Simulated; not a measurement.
# AlNH (doublet): inputs that go wrong at scale of all distances = 1.000

3 inputs are run for AlNH (doublet) as typed; the log has to tell whether the result can be used and what must change.

The runs use an electronic-structure code, Gaussian basis; the settings change from run to run.

16 further runs of the same task are left out: 5 for a known fault of the program, 10 that didn't finish, 1 set aside as unsound or not needed.

## (1) The system

The geometry derives from a PBE0/def2-TZVP stationary point (not a proven minimum). All distances are scaled together.

3 atoms, charge 0, spin multiplicity 2.

Atoms are counted from 1 here; the program's logs count them from 0.

Bond lengths: Al1–N2 1.737 Å, N2–H3 1.016 Å. Angles: Al1–N2–H3 130.8°.

## (2) Attempt 1

in.yaml

```yaml
crystal:
  periodic: [false, false, false]
  atoms:
    - {symbol: Al, position_ang: [0.000000, 0.032676, 0.636525]}
    - {symbol: N, position_ang: [0.000000, -0.106661, -1.095305]}
    - {symbol: H, position_ang: [0.000000, 0.607486, -1.818390]}
basis:
  gaussian: {orbitals: 6-31G}
magnetization: {spin_polarized: false, initial_magnetization: 1}
correlation: {method: fic_mrcisd_q, electrons: outside_noble_gas, active_space: {window: {electrons: 1, orbitals: 3}, states: [{multiplicity: 2, weights: [1, 1, 1, 1]}], root: 2}}
```

On the command line:

```
$ dft run in.yaml --threads 1 --pin off --events-out ev --progress --plain --max-ram 2393MiB
```

Output:

```text
Functional definition: HF
  name "HF"
  cite "Fock, Z. Phys. 61, 126 (1930) doi:10.1007/BF01340294"
  parent pbe
  exchange = exact_x
  correlation = 0
512 factors; integrals over basis functions are off by at most 1.9e-7 eV
mean field evaluation 1: about -8071.1679 eV, gradient 4.1e1 eV
mean field evaluation 2: about -8071.1710 eV, gradient 4.1e1 eV
mean field evaluation 4: about -8076.5653 eV, gradient 3.6e0 eV
mean field evaluation 8: about -8076.4980 eV, gradient 3.8e0 eV
mean field evaluation 16: about -8077.5725 eV, gradient 7.5e-4 eV
mean field evaluation 32: about -8077.6131 eV, gradient 8.9e-4 eV
mean field evaluation 64: about -8077.5724 eV, gradient 5.1e-2 eV
mean field evaluation 96: about -8077.6041 eV, gradient 1.1e-1 eV
mean field evaluation 128: about -8074.8673 eV, gradient 1.2e1 eV
mean field evaluation 160: about -8077.5662 eV, gradient 4.4e-1 eV
mean field -8077.61313618 eV, -296.8468075517 hartree, gradient 1.4e-6 eV, S^2 0.750000; 11 other end points of the search recorded, 0 dependent functions left out
reference -8077.61313618 eV, -296.8468075517 hartree; 11, 10 occupied and 13, 14 virtual orbitals, 512 factors
Error: 4 states are sought, and the space of determinants holds 3 states of this symmetry and spin
```

It took 0.6 s on 1 thread of Arm Neoverse V1, shared host.

**Diagnosis.** The run stopped with an error. It says: «4 states are sought, and the space of determinants holds 3 states of this symmetry and spin». Cure: ask for fewer states or enlarge the space.

## (3) Attempt 2

in.yaml

```yaml
crystal:
  periodic: [false, false, false]
  atoms:
    - {symbol: Al, position_ang: [0.000000, 0.032676, 0.636525]}
    - {symbol: N, position_ang: [0.000000, -0.106661, -1.095305]}
    - {symbol: H, position_ang: [0.000000, 0.607486, -1.818390]}
basis:
  gaussian: {orbitals: 6-31G}
magnetization: {spin_polarized: false, initial_magnetization: 1}
hamiltonian: {xc: pbe}
correlation: {active_space: {window: {electrons: 3, orbitals: 3}}}
```

The command is unchanged.

Output:

```text
Error: invalid value for `correlation.active_space`: it starts from restricted Hartree–Fock orbitals; set hamiltonian.xc: hf without magnetization.spin_polarized
```

Run time: 0.03 s. Hardware: 1 thread of Arm Neoverse V1, shared host.

What is wrong: The run was refused. An active space is asked on a functional's orbitals. To mend it, start from Hartree-Fock.

## (4) Attempt 3

in.yaml

```yaml
crystal:
  periodic: [false, false, false]
  atoms:
    - {symbol: Al, position_ang: [0.000000, 0.032676, 0.636525]}
    - {symbol: N, position_ang: [0.000000, -0.106661, -1.095305]}
    - {symbol: H, position_ang: [0.000000, 0.607486, -1.818390]}
basis:
  gaussian: {orbitals: 6-31G}
magnetization: {spin_polarized: false, initial_magnetization: 1}
correlation: {method: sc_nevpt2, electrons: outside_noble_gas}
```

Launched as before.

Output:

```text
Error: this correlation method needs an active space: name one as the reference
```

Run time: 0.03 s. Hardware: 1 thread of Arm Neoverse V1, shared host.

What is wrong: The run was refused. This method needs an active space and has none. Fix: add an active_space block.

## (5) Summary

```
attempt                level                ended                                                                                        cause    time
      1  MRCISD+Q(1,3)/6-31G  stopped by an error  4 states are sought, and the space of determinants holds 3 states of this symmetry and spin   0.6 s
      2    CASSCF(3,3)/6-31G              refused                                          an active space is asked on a functional's orbitals  0.03 s
      3    'sc_nevpt2'/6-31G              refused                                               this method needs an active space and has none  0.03 s
```

1 stopped by an error, 2 refused.
